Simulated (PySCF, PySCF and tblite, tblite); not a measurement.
# C₅H₁₃N: conformers and averaged spectra, part 2 of 2

PySCF and tblite. Atoms count from 0.

## 5. Averages: properties at PBE0/pcSseg-1 in chloroform

What the job is given:

```
{"job": {"study": "conf", "smiles": "CC(C)N(C)C", "search": {"seed": 614, "n_embed": 60, "ff_keep": 14, "window": 1.0, "nmax": 10, "temps": [200, 220, 298.15, 320, 800], "t_ref": 298.15, "order": 0.0005, "w0": 50.0}, "level": {"nmr": {"xc": "PBE0", "basis": "pcSseg-1", "solvent": "chloroform"}, "j": {"xc": "B3LYP", "basis": {"default": "6-31G*", "H": "pcJ-1"}, "nuclei": ["H", "F", "P", "Si", "B"]}}, "kind": "conf"}, "charge": 0, "multiplicity": 1}
C     -1.239173    -1.304270    -0.823907
C     -0.751018    -0.248156     0.169665
C     -1.201285     1.150271    -0.276193
N      0.682500    -0.395896     0.395695
C      1.525785    -0.016423    -0.716967
C      1.142509     0.213622     1.623047
H     -2.323495    -1.371967    -0.786772
H     -0.951360    -1.053848    -1.841755
H     -0.816876    -2.272045    -0.568525
H     -1.220594    -0.464398     1.137334
H     -0.830028     1.376053    -1.273098
H     -2.287204     1.195449    -0.296293
H     -0.840802     1.910621     0.413134
H      1.576572     1.071936    -0.874531
H      2.536322    -0.376637    -0.520418
H      1.168747    -0.488385    -1.628235
H      2.166632    -0.110516     1.809702
H      0.519627    -0.121133     2.451190
H      1.133336     1.314973     1.599466
```

The log of the run:

```text
conformer  sym    E(xTB)   E(DFT)   G(298.15 K)  weight  dipole/D
    1     C1      0.000    0.000    0.000   1.0000    0.783

mean shielding (ppm) by class
class atoms           200 K      220 K   298.15 K      320 K      800 K
  0 C  0,2          168.956    168.956    168.956    168.956    168.956
  1 C  1            129.496    129.496    129.496    129.496    129.496
  2 N  3            224.534    224.534    224.534    224.534    224.534
  3 C  4,5          145.816    145.816    145.816    145.816    145.816
  4 H  6,7,8           30.7       30.7       30.7       30.7       30.7
  5 H  9             28.986     28.986     28.986     28.986     28.986
  6 H  13,14,15      29.417     29.417     29.417     29.417     29.417
```

It took 94 s on 1 thread of Arm Neoverse V1, shared host. This counts the runs that the step sums up.

The search (ETKDG and KDG, MMFF94s, GFN2-xTB) embedded 60 structures, kept 2 distinct ones after the force field and 2 after xTB; 1 was carried on (window 1.0 kcal/mol at the search's own energies). Energies: PBE0/pcSseg-1 in chloroform with D3(BJ).

The conformers at 298 K:

```tsv
no.	group	mirror pair	ΔE xTB	ΔE DFT	ΔG	weight (%)	μ (D)	C0–C1–N3–C4 (°)	A, B, C (GHz)
1	C1	yes	0.00	0.00	0.00	100.0	0.78	71	4.53, 2.68, 2.41
```

Energies in kcal/mol. ΔG holds xTB vibrations and rotation, symmetry numbers and mirror pairs.

Shifts against references run at the same level (13C TMS 187.6, 15N NH3 269.8, 1H TMS 31.70 ppm of shielding), by class of atoms, at 298 K:

```tsv
atoms	environment	average	measured
C1	sp3 CH bonded to N	58.1	55.5
C4, C5	methyl carbon bonded to N	41.8	–
C0, C2	methyl carbon	18.6	18.7
H9	hydrogen on an sp3 CH bonded to N	2.71	–
H13, H14, H15 and 3 more	hydrogen on a methyl carbon bonded to N	2.28	–
H6, H7, H8 and 3 more	hydrogen on a methyl carbon	1.00	–
N3	amine nitrogen	45.3	–
```

Measured: solution, not stated per compound (mostly CDCl3 or CCl4); Pretsch, Buehlmann, Badertscher, Structure Determination of Organic Compounds, 4th ed. (2009).

Couplings (Hz, B3LYP/6-31G*+pcJ-1; one pair named for each class), from conformers that hold 100 % of the weight:

```tsv
pair	bonds	average
H6–H7	2	-13.7
H13–H14	2	-12.2
H6–H9	3	6.6
```

Effective distances for nuclear Overhauser effects, ⟨r⁻⁶⟩^(−1/6) over all pairs of two classes (Å): H6···H9 2.58; H9···H13 2.83; H6···H13 3.23.

## 6. Shieldings, conformer 1: BLYP/pcSseg-1 in benzene

What the job is given:

```
{"job": {"xc": "BLYP", "basis": "pcSseg-1", "solvent": "benzene", "kind": "nmr", "pop": false}, "charge": 0, "multiplicity": 1}
C     -1.239173    -1.304270    -0.823907
C     -0.751018    -0.248156     0.169665
C     -1.201285     1.150271    -0.276193
N      0.682500    -0.395896     0.395695
C      1.525785    -0.016423    -0.716967
C      1.142509     0.213622     1.623047
H     -2.323495    -1.371967    -0.786772
H     -0.951360    -1.053848    -1.841755
H     -0.816876    -2.272045    -0.568525
H     -1.220594    -0.464398     1.137334
H     -0.830028     1.376053    -1.273098
H     -2.287204     1.195449    -0.296293
H     -0.840802     1.910621     0.413134
H      1.576572     1.071936    -0.874531
H      2.536322    -0.376637    -0.520418
H      1.168747    -0.488385    -1.628235
H      2.166632    -0.110516     1.809702
H      0.519627    -0.121133     2.451190
H      1.133336     1.314973     1.599466
```

The log of the run:

```text
coarse grid: 14552 points
cycle   1  E = -252.7327054983  dE =  2.548e-01  |g| = 6.649e-01  |ddm| = 3.624e+00
cycle   2  E = -252.5608891071  dE =  1.718e-01  |g| = 1.032e+00  |ddm| = 1.957e+00
cycle   3  E = -252.8511450883  dE = -2.903e-01  |g| = 1.286e-01  |ddm| = 1.403e+00
cycle   4  E = -252.8542131027  dE = -3.068e-03  |g| = 5.087e-02  |ddm| = 1.660e-01
cycle   5  E = -252.8547175752  dE = -5.045e-04  |g| = 9.406e-03  |ddm| = 4.961e-02
cycle   6  E = -252.8547323147  dE = -1.474e-05  |g| = 4.262e-03  |ddm| = 1.272e-02
cycle   7  E = -252.8547362938  dE = -3.979e-06  |g| = 7.509e-04  |ddm| = 3.678e-03
final grid: 136872 points
cycle   8  E = -252.9122603263  dE = -5.429e-05  |g| = 1.210e-02  |ddm| = 3.632e-02
cycle   9  E = -252.9122084348  dE =  5.189e-05  |g| = 1.845e-02  |ddm| = 2.765e-02
cycle  10  E = -252.9122975208  dE = -8.909e-05  |g| = 1.146e-03  |ddm| = 1.841e-02
cycle  11  E = -252.9122977770  dE = -2.562e-07  |g| = 4.582e-04  |ddm| = 1.591e-03
cycle  12  E = -252.9122978180  dE = -4.104e-08  |g| = 7.078e-05  |ddm| = 4.332e-04
cycle  13  E = -252.9122978188  dE = -8.343e-10  |g| = 3.501e-05  |ddm| = 1.003e-04
cycle  14  E = -252.9122978191  dE = -2.702e-10  |g| = 6.557e-06  |ddm| = 3.186e-05
converged SCF energy = -252.9122978191

GIAO shielding tensors (ppm)
atom      isotropic    diamagn.    paramagn.     s11        s22        s33       span
  0 C      151.779     246.672     -94.893    123.837    149.096    182.404     58.568
  1 C      115.572     245.280    -129.708     97.161    101.477    148.077     50.916
  2 C      167.372     248.796     -81.424    152.464    168.885    180.766     28.302
  3 N      206.753     323.473    -116.721    167.567    213.548    239.143     71.577
  4 C      140.442     247.235    -106.792    113.287    131.236    176.803     63.516
  5 C      129.252     246.077    -116.825     98.073    110.860    178.822     80.749
  6 H       30.595      29.963       0.631     26.758     28.436     36.589      9.831
  7 H       30.494      31.742      -1.248     27.498     29.662     34.322      6.824
  8 H       30.683      30.836      -0.153     27.124     28.379     36.546      9.422
  9 H       28.945      33.566      -4.621     25.777     28.294     32.763      6.986
 10 H       31.096      32.294      -1.198     27.270     30.448     35.570      8.300
 11 H       31.255      30.673       0.582     27.386     29.047     37.334      9.948
 12 H       30.370      31.958      -1.587     25.158     29.924     36.029     10.871
 13 H       29.890      31.689      -1.800     25.377     28.879     35.414     10.037
 14 H       29.617      30.573      -0.956     25.509     27.281     36.061     10.552
 15 H       29.177      32.400      -3.222     24.447     28.476     34.608     10.160
 16 H       29.215      30.082      -0.867     25.293     26.597     35.755     10.463
 17 H       29.326      31.122      -1.796     25.503     26.871     35.604     10.101
 18 H       29.259      31.081      -1.822     25.136     27.925     34.717      9.581
```

It took 21 s on 1 thread of Arm Neoverse V1, shared host; peak memory 0.91 GiB.

Key values: HOMO -4.36 eV, LUMO 0.66 eV; dipole 0.59 D.

## 7. Boltzmann average: properties at BLYP/pcSseg-1 in benzene

The job, as its differences from that of step 5:

```diff
@@ -1,2 +1,2 @@
-{"job": {"study": "conf", "smiles": "CC(C)N(C)C", "search": {"seed": 614, "n_embed": 60, "ff_keep": 14, "window": 1.0, "nmax": 10, "temps": [200, 220, 298.15, 320, 800], "t_ref": 298.15, "order": 0.0005, "w0": 50.0}, "level": {"nmr": {"xc": "PBE0", "basis": "pcSseg-1", "solvent": "chloroform"}, "j": {"xc": "B3LYP", "basis": {"default": "6-31G*", "H": "pcJ-1"}, "nuclei": ["H", "F", "P", "Si", "B"]}}, "kind": "conf"}, "charge": 0, "multiplicity": 1}
+{"job": {"study": "conf", "smiles": "CC(C)N(C)C", "search": {"seed": 614, "n_embed": 60, "ff_keep": 14, "window": 1.0, "nmax": 10, "temps": [200, 220, 298.15, 320, 800], "t_ref": 298.15, "order": 0.0005, "w0": 50.0}, "level": {"nmr": {"xc": "BLYP", "basis": "pcSseg-1", "solvent": "benzene"}, "change": "BLYP/pcSseg-1; solvent benzene", "top": 4}, "kind": "conf"}, "charge": 0, "multiplicity": 1}
 C     -1.239173    -1.304270    -0.823907
```

The log of the run:

```text
conformer  sym    E(xTB)   E(DFT)   G(298.15 K)  weight  dipole/D
    1     C1      0.000    0.000    0.000   1.0000    0.590

mean shielding (ppm) by class
class atoms           200 K      220 K   298.15 K      320 K      800 K
  0 C  0,2          159.575    159.575    159.575    159.575    159.575
  1 C  1            115.572    115.572    115.572    115.572    115.572
  2 N  3            206.753    206.753    206.753    206.753    206.753
  3 C  4,5          134.847    134.847    134.847    134.847    134.847
  4 H  6,7,8         30.749     30.749     30.749     30.749     30.749
  5 H  9             28.945     28.945     28.945     28.945     28.945
  6 H  13,14,15      29.414     29.414     29.414     29.414     29.414
```

It took 21 s on 1 thread of Arm Neoverse V1, shared host. This counts the runs that the step sums up.

Against the first level, at 298 K (shieldings, ppm; largest changes first):

```tsv
atoms	PBE0/pcSseg-1 in chloroform	BLYP/pcSseg-1 in benzene	change
N3	224.5	206.8	-17.8
C1	129.5	115.6	-13.9
C4, C5	145.8	134.8	-11.0
C0, C2	169.0	159.6	-9.4
H6, H7, H8 and 3 more	30.70	30.75	+0.05
H9	28.99	28.95	-0.04
H13, H14, H15 and 3 more	29.42	29.41	-0.00
```

Weights: from PBE0/pcSseg-1 in chloroform energies 1: 100 %; from BLYP/pcSseg-1 in benzene energies 1: 100 % (with a dispersion term where the level has one and the same thermal terms, so they don't follow from the SCF energies alone). Times: 94 s and 21 s.

## 8. Outcome

This closing draws on all 2 parts.

| quantity | value |
| --- | --- |
| conformers | 1; the first in weight is no. 1 (C1), 100 % at 298 K |
| root-mean-square dipole | 0.78 D |
| averaged 13C shifts (PBE0/pcSseg-1 in chloroform) | 58.1, 41.8, 18.6 ppm |
| averaged 1H shifts (PBE0/pcSseg-1 in chloroform) | 2.71, 2.28, 1.00 ppm |

**Reading.** The search found one conformer in the window, so the averages are its own values. Against 2 measured 13C shifts the average misses by 1.3 ppm. Vibration is missing from the shifts, so part of that gap is not the functional's. Going from PBE0/pcSseg-1 in chloroform to BLYP/pcSseg-1 in benzene moves N3 most, by 17.8 ppm of raw shielding.
